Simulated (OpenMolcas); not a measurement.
# A workflow on H2O+ (SMILES [OH2+])

Wanted: a series of 9 runs (ROHF/3-21G, CASSCF(7,6)/3-21G, CASPT2(7,6)/3-21G, CASPT2[IPEA 0](7,6)/3-21G, SC-NEVPT2(7,6)/3-21G, PC-NEVPT2(7,6)/3-21G, MC-PDFT[tPBE](7,6)/3-21G, MRCI(7,6)/3-21G, and more) of H2O+. 

Program for the calculation: OpenMolcas 26.06.

**Experimental background.**

Rovibronic levels of the Ã⁺ state were measured by PFI-ZEKE photoelectron spectroscopy on a supersonic beam of water in rare gas [1]. Relative to the ground level of the cation, and with linear-molecule bending labels, the term values include 12493.9 ± 1.1 cm⁻¹ for an N = 1 level of Π(060), 13408.8 ± 1.1 cm⁻¹ for the 0₀₀ level of Σ(070) and 14334.4 ± 1.1 cm⁻¹ for the 1₁₁ level of Π(080), F₁ component [1]. These three agree within 1 cm⁻¹ with earlier experimental values tabulated in the same paper [1]. A level at 9920.5 ± 1.1 cm⁻¹ is assigned tentatively to 1₀₁ of Σ(030), from the only line observed and by analogy with Σ(070) [1]. All four levels contain several quanta of bending, so none of them gives the separation of the two potential minima; the matching calculation is one of rovibronic levels with Renner–Teller coupling, not a difference of static energies.

The geometry was retrieved by laser-induced electron diffraction (FT-LIED) on isolated molecules in a 3.2 µm laser field [2]. At 3.4 V/Å, Gaussian fits to the Fourier spectrum give an O–H distance of 1.24 ± 0.08 Å and an H–H distance of 2.04 ± 0.08 Å, from which the H–O–H angle is 111 ± 7° [2]. At 2.5, 3.1 and 3.8 V/Å the O–H distances are 1.14, 1.21 and 1.35 Å, with angles of 115, 117 and 109° [2]. The retrieved bond length rises with field, though the steps between neighbouring fields are comparable with the uncertainty quoted at 3.4 V/Å; the angles differ by little more than the uncertainty quoted at 3.4 V/Å. These are structures of the field-dressed cation: the usual field-free bond length is about 1.0 Å, so a calculation without the field should give a distinctly shorter bond.

Sources

[1] "High-resolution photoelectron-spectroscopic investigation of the H$_2$O$^+$ cation in its ${\mathrm {\tilde A^+}}$ electronic state" (2017, arXiv:1705.00974)
[2] "Imaging an isolated water molecule using a single electron wave packet" (2019, arXiv:1906.06998)

This is context; the session makes no direct comparison.

## 1. The molecule

H2O+: 3 atoms, total charge +1, spin state doublet. SMILES: `[OH2+]`. The O1–H2 distance was set to 1.758 Å, away from the relaxed value. At this shape a bond of the SMILES string is far longer than usual.

Bond lengths: O1–H3 1.005 Å.

## 2. A single-point energy at ROHF/3-21G (run 1)

Contents of step1.input:

```
>>> EXPORT MOLCAS_PRINT=2

&GATEWAY
  BasLib=$CurrDir
  Coord
  3
  angstrom
  O       -0.818541      -0.195492      -0.464947
  H        0.490020       0.658280       0.340630
  H       -0.793101      -1.194602      -0.566187
  Basis=3-21G
  Group=NoSym

&SEWARD

&SCF
  UHF
  Charge=1
  Spin=2
  PrOrbitals=1 1

&RASSCF
  FileOrb=$Project.UnaOrb
  Spin=2
  Nactel=1 0 0
  Inactive=4
  Ras2=1
  OutOrbitals=Canonical
  OrbListing=Nothing
```

The basis set 3-21G is read from a file made from the Basis Set Exchange's data (not shown).

The run is started by

```sh
export MOLCAS_MEM=1860
pymolcas step1.input > step1.log
```

Output:

```text
--- Start Module: gateway ---
[...]
--- Stop Module: gateway /rc=_RC_ALL_IS_WELL_ ---
[...]
      Basis functions           13
[...]
--- Start Module: scf ---
[...]
       Convergence after  19 Iterations
[...]
::    Total SCF energy                                -75.0997548136
[...]
      Total spin, S                                     0.6742241838
[...]
--- Stop Module: scf /rc=_RC_ALL_IS_WELL_ ---
--- Start Module: rasscf ---
[...]
      Number of active orbitals                  1
[...]
      Spin quantum number                      0.5
[...]
      Active orbitals                            1
[...]
      Number of CSFs                             1
[...]
      Number of root(s) required                 1
[...]
      Convergence after 11 iterations
[...]
      printout of CI-coefficients larger than  0.05 for root  1
      energy=     -75.088325
      conf/sym  1     Coeff  Weight
             1  u   1.00000 1.00000
      Natural orbitals and occupation numbers for root  1
      sym 1:   1.000000
      ************************************************************************************************************************
      *                                                    Final results                                                     *
[...]
::    RASSCF root number  1 Total energy:    -75.08832535
[...]
      Total electronic charge=    9.000000
      Total            charge=    1.000000
[...]
      Dipole Moment (debye):
      Origin of the operator (angstrom)=   -0.7439   -0.2036   -0.4255
                   X=  4.1710E+00               Y=  2.5938E-01               Z=  2.2844E+00           Total=  4.7627E+00
      Center of Charge (angstrom)
[...]
--- Stop Module: rasscf /rc=_RC_ALL_IS_WELL_ ---
[...]
```

Run time: 2.7 s. Hardware: 1 thread of Arm Neoverse V1, shared host; peak memory 0.37 GiB.

## 3. The energy at CASSCF(7,6)/3-21G (run 2)

Contents of step2.inp:

```
* H2O CASSCF
&GATEWAY
BasLib
$CurrDir
Coord
3
angstrom
O       -0.818541      -0.195492      -0.464947
H        0.490020       0.658280       0.340630
H       -0.793101      -1.194602      -0.566187
Basis
3-21G
Group
NoSym
&SEWARD
&RASSCF
FileOrb
$CurrDir/step1.RasOrb
Spin
2
Nactel
7 0 0
Inactive
1
Ras2
6
OrbListing
Nothing
```

The basis set 3-21G is read from a file made from the Basis Set Exchange's data (not shown).

The run is started by

```sh
export MOLCAS_MEM=1860
pymolcas step2.inp > step2.log
```

Output:

```text
--- Start Module: gateway ---
[...]
--- Stop Module: gateway /rc=_RC_ALL_IS_WELL_ ---
--- Start Module: seward ---
[...]
      Basis functions           13
--- Stop Module: seward /rc=_RC_ALL_IS_WELL_ ---
--- Start Module: rasscf ---
[...]
      Number of active orbitals                  6
[...]
      Spin quantum number                      0.5
[...]
      Active orbitals                            6
[...]
      Number of CSFs                           210
[...]
      Number of root(s) required                 1
[...]
      Convergence after 11 iterations
[...]
      printout of CI-coefficients larger than  0.05 for root  1
      energy=     -75.159548
      conf/sym  111111     Coeff  Weight
             1  222u00   0.96416 0.92961
             5  22udu0   0.10012 0.01002
             6  22uud0   0.05974 0.00357
            32  220u20   0.19911 0.03964
            61  202u02   0.09207 0.00848
      Natural orbitals and occupation numbers for root  1
      sym 1:   1.998896   1.974368   1.899659   1.000000   0.100592   0.026485
      ************************************************************************************************************************
      *                                                    Final results                                                     *
[...]
::    RASSCF root number  1 Total energy:    -75.15954797
[...]
      Total electronic charge=    9.000000
      Total            charge=    1.000000
[...]
      Dipole Moment (debye):
      Origin of the operator (angstrom)=   -0.7439   -0.2036   -0.4255
                   X=  2.9503E+00               Y= -4.9402E-01               Z=  1.5379E+00           Total=  3.3635E+00
      Center of Charge (angstrom)
[...]
--- Stop Module: rasscf /rc=_RC_ALL_IS_WELL_ ---
[...]
```

Wall time 2.1 s (1 thread of Arm Neoverse V1, shared host); peak memory 0.37 GiB.

Runs 3 to 4 aren't shown in full; the table further down has their settings and results.

## 4. A single-point energy at SC-NEVPT2(7,6)/3-21G (run 5)

Contents of step5.inp:

```
* H2O NEVPT2
&GATEWAY
BasLib=$CurrDir
Coord
3
angstrom
O       -0.818541      -0.195492      -0.464947
H        0.490020       0.658280       0.340630
H       -0.793101      -1.194602      -0.566187
Basis=3-21G
Group=NoSym
&SEWARD
&RASSCF
FileOrb=$CurrDir/step2.RasOrb
Spin=2
Nactel=7 0 0
Inactive=1
Ras2=6
OrbListing=Nothing
&CASPT2
SC-NEVPT2
Frozen=1
```

The basis set 3-21G is read from a file made from the Basis Set Exchange's data (not shown).

The run is started by

```sh
export MOLCAS_MEM=1860
pymolcas step5.inp > step5.log
```

Output:

```text
--- Start Module: gateway ---
[...]
--- Stop Module: gateway /rc=_RC_ALL_IS_WELL_ ---
[...]
      Basis functions           13
[...]
      Number of active orbitals                  6
[...]
      Spin quantum number                      0.5
[...]
      Active orbitals                            6
[...]
      Number of CSFs                           210
[...]
      Number of root(s) required                 1
[...]
      Convergence after  5 iterations
[...]
      printout of CI-coefficients larger than  0.05 for root  1
      energy=     -75.159548
      conf/sym  111111     Coeff  Weight
             1  222u00  -0.96417 0.92963
             5  22udu0  -0.10009 0.01002
             6  22uud0  -0.05972 0.00357
            32  220u20  -0.19907 0.03963
            61  202u02  -0.09207 0.00848
      Natural orbitals and occupation numbers for root  1
      sym 1:   1.998897   1.974369   1.899699   1.000000   0.100551   0.026483
      ************************************************************************************************************************
      *                                                    Final results                                                     *
[...]
::    RASSCF root number  1 Total energy:    -75.15954797
[...]
      Total electronic charge=    9.000000
      Total            charge=    1.000000
[...]
      Dipole Moment (debye):
      Origin of the operator (angstrom)=   -0.7439   -0.2036   -0.4255
                   X=  2.9508E+00               Y= -4.9376E-01               Z=  1.5382E+00           Total=  3.3641E+00
      Center of Charge (angstrom)
[...]
      E2 (Variational):          -0.0475734558
[...]
      E2 (Variational):          -0.0462918712
      Total energy:             -75.2058398416
[...]
      Reference weight:           0.99025
[...]
::    SC-NEVPT2 Root  1     Total energy:    -75.20583984
[...]
```

Wall time 2 s (1 thread of Arm Neoverse V1, shared host); peak memory 0.37 GiB.

Runs 6 to 8 aren't shown in full; the table further down has their settings and results.

## 5. A single-point energy at MRACPF(7,6)/3-21G (run 9)

Contents of step9.inp:

```
>>> EXPORT MOLCAS_PRINT=2

&GATEWAY
 BasLib=$CurrDir
 Coord
 3
 angstrom
 O       -0.818541      -0.195492      -0.464947
 H        0.490020       0.658280       0.340630
 H       -0.793101      -1.194602      -0.566187
 Basis=3-21G
 Group=NoSym

&SEWARD

&RASSCF
 FileOrb=$CurrDir/step2.RasOrb
 Spin=2
 Nactel=7 0 0
 Inactive=1
 Ras2=6
 OrbListing=Nothing

&MOTRA
 LumOrb
 Frozen=1

&GUGA
 Electrons=7
 Spin=2
 Inactive=0
 Active=6
 CIAll=1

&MRCI
 ACPF
```

The basis set 3-21G is read from a file made from the Basis Set Exchange's data (not shown).

The run is started by

```sh
export MOLCAS_MEM=1860
pymolcas step9.inp > step9.log
```

Output:

```text
--- Start Module: gateway ---
[...]
      Basis functions           13
[...]
      Number of active orbitals                  6
[...]
      Spin quantum number                      0.5
[...]
      Active orbitals                            6
[...]
      Number of CSFs                           210
[...]
      Number of root(s) required                 1
[...]
      Convergence after  5 iterations
[...]
      printout of CI-coefficients larger than  0.05 for root  1
      energy=     -75.159548
      conf/sym  111111     Coeff  Weight
             1  222u00  -0.96417 0.92963
             5  22udu0  -0.10009 0.01002
             6  22uud0  -0.05972 0.00357
            32  220u20  -0.19907 0.03963
            61  202u02  -0.09207 0.00848
      Natural orbitals and occupation numbers for root  1
      sym 1:   1.998897   1.974369   1.899699   1.000000   0.100551   0.026483
      ************************************************************************************************************************
      *                                                    Final results                                                     *
[...]
::    RASSCF root number  1 Total energy:    -75.15954797
[...]
      Dipole Moment (debye):
      Origin of the operator (angstrom)=   -0.7439   -0.2036   -0.4255
                   X=  2.9508E+00               Y= -4.9376E-01               Z=  1.5382E+00           Total=  3.3641E+00
      Center of Charge (angstrom)
[...]
--- Start Module: guga ---
[...]
       USE THE DEFAULT ACPF G-VALUE GFAC=  0.28571428571428570
[...]
    MR ACPF CALCULATION.
[...]
            REFERENCE CI ENERGY:   -75.15954797
[...]
        ACPF CORRELATION ENERGY:    -0.05407768
                    ACPF ENERGY:   -75.21362565
[...]
      Total electronic charge=    9.000000
      Total            charge=    1.000000
[...]
  ACPF State   1     Total energy:    -75.21362565
[...]
```

Run time: 2.4 s. Hardware: 1 thread of Arm Neoverse V1, shared host; peak memory 0.37 GiB.

## 6. All runs side by side

| run | level | active rule | inactive | energy (Eh) | wall time |
| --- | --- | --- | --- | --- | --- |
| 1 | ROHF/3-21G | – | – | -75.088325 | 2.7 s |
| 2 | CASSCF(7,6)/3-21G | full valence | 1 | -75.159548 | 2.1 s |
| 3 | CASPT2(7,6)/3-21G | full valence | 1 | -75.207961 | 2 s |
| 4 | CASPT2[IPEA 0](7,6)/3-21G | full valence | 1 | -75.208723 | 2 s |
| 5 | SC-NEVPT2(7,6)/3-21G | full valence | 1 | -75.205840 | 2 s |
| 6 | PC-NEVPT2(7,6)/3-21G | full valence | 1 | -75.207121 | 2 s |
| 7 | MC-PDFT[tPBE](7,6)/3-21G | full valence | 1 | -75.361889 | 2.2 s |
| 8 | MRCI(7,6)/3-21G | full valence | 1 | -75.213093 | 2.4 s |
| 9 | MRACPF(7,6)/3-21G | full valence | 1 | -75.213626 | 2.4 s |

## 7. Summary of results

```
                              quantity         value
run 9, MRACPF(7,6)/3-21G: total energy  -75.21363 Eh
```

**Reading.** Below the ROHF energy at the same shape and in the same basis (3-21G): CASSCF(7,6) -71.2 mEh; CASPT2(7,6) -119.6 mEh; CASPT2[IPEA 0](7,6) -120.4 mEh; SC-NEVPT2(7,6) -117.5 mEh; PC-NEVPT2(7,6) -118.8 mEh; MRCI(7,6) -124.8 mEh. Active-space methods hold only the correlation inside their space unless a perturbation or CI step follows. All runs together took 20 s, the longest 2.7 s.
